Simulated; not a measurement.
# Ti, first-principles data

Ti:
```yaml
crystal:
  lattice:
    - [2.93481, 0.00000, 0.00000]
    - [-1.46740, 2.54162, 0.00000]
    - [0.00000, 0.00000, 4.64192]
  atoms:
    - { symbol: Ti, position: [0.33333, 0.66667, 0.25000] }
    - { symbol: Ti, position: [0.66667, 0.33333, 0.75000] }
```

Space group P6_3/mmc (No. 194), hcp (Mg type); conventional cell a = 2.935 Å, b = 2.935 Å, c = 4.642 Å, α = 90.00°, β = 90.00°, γ = 120.00°.

Method: r²SCAN (plane waves, PAW). The cell and atoms are relaxed at this level. Other levels are named where they apply.

Cell and energy:

| Item | Value |
|---|---|
| Volume per atom | 17.31 Å³ |
| Density | 4.59 g/cm³ |

Electronic structure:

| Quantity | Value |
|---|---|
| Electronic character | metallic (no gap) |
| Density of states at the Fermi level | 0.78 states/eV per atom (mean over ±0.08 eV) |

Mechanics:

| Item | Result |
|---|---|
| Bulk modulus (Birch–Murnaghan fit) | 117 GPa |
| Pressure derivative B′ | 3.4 |
| Elastic constants (relaxed ions, GPa) | C11 = 178, C12 = 98.2, C13 = 76.0, C33 = 196, C44 = 47.7 |
| Mechanical stability | stable (all eigenvalues of C positive) |
| Hill bulk and shear moduli | 117 and 46.6 GPa |
| Young's modulus | 123 GPa |
| Poisson's ratio | 0.32 |
| Debye temperature from the elastic constants | 411 K |

Measured values beside these (the calculation is for a static lattice, so differences also hold thermal and zero-point effects unless the basis says static lattice):

| quantity | measured | r²SCAN | basis and source |
|---|---|---|---|
| V (Å³/atom) | 17.50 | 17.31 | static lattice; 0 K; as given in K. Lejaeghere, V. Van Speybroeck, G. Van Oost et al., Critical reviews in solid state and materials sciences (2013), arXiv:1204.2733 |
| B₀ (GPa) | 108 | 117 | static lattice; 0 K; zero-point energy and finite temperature contributions removed; as given in Vázquez-Parga, Fernández-Martínez, Viñes, J. Chem. Theory Comput. (2023), doi:10.1021/acs.jctc.3c00612 |
| C11 (GPa) | 176 | 178 | 0 K or low temperature; 4 K; as given in Alberto Ferrari, Malte Schröder, Yury Lysogorskiy et al., Modelling and Simulation in Materials Science and Engineering (2019), arXiv:1905.01197 |
| C12 (GPa) | 87.0 | 98.2 | 0 K or low temperature; 4 K; as given in Alberto Ferrari, Malte Schröder, Yury Lysogorskiy et al., Modelling and Simulation in Materials Science and Engineering (2019), arXiv:1905.01197 |
| C13 (GPa) | 68.0 | 76.0 | 0 K or low temperature; 4 K; as given in Alberto Ferrari, Malte Schröder, Yury Lysogorskiy et al., Modelling and Simulation in Materials Science and Engineering (2019), arXiv:1905.01197 |
| C33 (GPa) | 191 | 196 | 0 K or low temperature; 4 K; as given in Alberto Ferrari, Malte Schröder, Yury Lysogorskiy et al., Modelling and Simulation in Materials Science and Engineering (2019), arXiv:1905.01197 |
| C44 (GPa) | 51.0 | 47.7 | 0 K or low temperature; 4 K; as given in Alberto Ferrari, Malte Schröder, Yury Lysogorskiy et al., Modelling and Simulation in Materials Science and Engineering (2019), arXiv:1905.01197 |

The r²SCAN relaxation kept the symmetry of its start. No spin polarisation was allowed. As this level gives no gap, shear constants depend on the k-mesh and smearing (Fermi–Dirac, 0.1 eV here). Axis ratios of metals converge slowly with the k-mesh, so a and c are less sure than the volume.

Potentials: the earlier of the program's two PAW sets. The files were generated under PBE; for other functionals the program regenerates the frozen cores, and for LDA and PBEsol the local potential too.
